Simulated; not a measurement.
# Data sheet: SnS (DFT)

SnS:
```
SnS
1.0
   11.41142     0.00000     0.00000
    0.00000     3.95882     0.00000
    0.00000     0.00000     4.52686
Sn S
4 4
Direct
  0.62258   0.25000   0.36112
  0.37742   0.75000   0.63888
  0.87742   0.75000   0.86112
  0.12258   0.25000   0.13888
  0.34801   0.25000   0.01784
  0.65199   0.75000   0.98216
  0.15199   0.75000   0.51784
  0.84801   0.25000   0.48216
```

Space group Pnma (No. 62); conventional cell a = 11.4114 Å, b = 3.9588 Å, c = 4.5269 Å, α = 90.00°, β = 90.00°, γ = 90.00°.

Method: r²SCAN+D4 in a plane-wave PAW code. Geometry: relaxed at this level of theory. Other levels are named where they apply.

### Cell and energy

- Volume per atom = 25.56 Å³
- Density = 4.90 g/cm³
- Formation energy from the elements (no fitted shifts) = -0.52 eV/atom

### Electronic structure

Band gap: 1.20 eV (indirect)
Valence-band maximum: on the Γ–Z line, 91 % of the way from Γ (k = 0.000, 0.000, 0.456 in fractions of the reciprocal vectors)
Conduction-band minimum: on the Y–Γ line, 32 % of the way from Y (k = 0.000, 0.341, 0.000 in fractions of the reciprocal vectors) (2 equivalent valleys)
Smallest direct gap on the standard path: 1.52 eV
Electron effective mass: 0.21, 0.24, 0.51 mₑ (principal values)
Electron effective mass with spin–orbit coupling: 0.21, 0.24, 0.50 mₑ (principal values)
Hole effective mass: 0.30, 0.50, 3.9 mₑ (principal values)
Hole effective mass with spin–orbit coupling: 0.30, 0.50, 3.9 mₑ (principal values)
HSE06 gap on the r²SCAN+D4 cell: 1.39 eV
Gap with spin–orbit coupling: 1.18 eV

### Mechanics

- Elastic constants (relaxed ions, GPa): C11 = 32.3, C22 = 74.7, C33 = 28.8, C12 = 9.0, C13 = 10.0, C23 = 29.3, C44 = 32.3, C55 = 18.8, C66 = 19.8
- Mechanical stability: stable (all eigenvalues of C positive)
- Hill bulk and shear moduli: 23.0 and 17.4 GPa
- Young's modulus: 41.6 GPa
- Poisson's ratio: 0.20
- Debye temperature from the elastic constants: 210 K

### Phonons

- Highest zone-centre frequency (without LO–TO term): 295 cm⁻¹
- Zone-centre stability: no imaginary mode at Γ

### Charges

* **Bader charges**: Sn +1.02, S -1.02 e

Measured values beside these (the calculation is for a static lattice, so differences also hold thermal and zero-point effects unless the basis says static lattice):

| quantity | measured | r²SCAN+D4 | basis and source |
|---|---|---|---|
| gap (eV) | 1.08 | 1.20 (1.18 with spin–orbit coupling); HSE06 1.39 | compiled measured gap; kind and temperature not stated; temperature not stated; as given in Manish Kothakonda, Aaron D. Kaplan, Eric B. Isaacs et al., ACS Materials Au (2022), arXiv:2208.02841 |

Symmetry was held in the r²SCAN+D4 relaxation. The references are the lowest solids computed at this level, not always the standard phases. Scalar-relativistic: spin–orbit coupling is off unless named, which matters more the heavier the elements.

Potentials: the later of the program's two PAW sets.
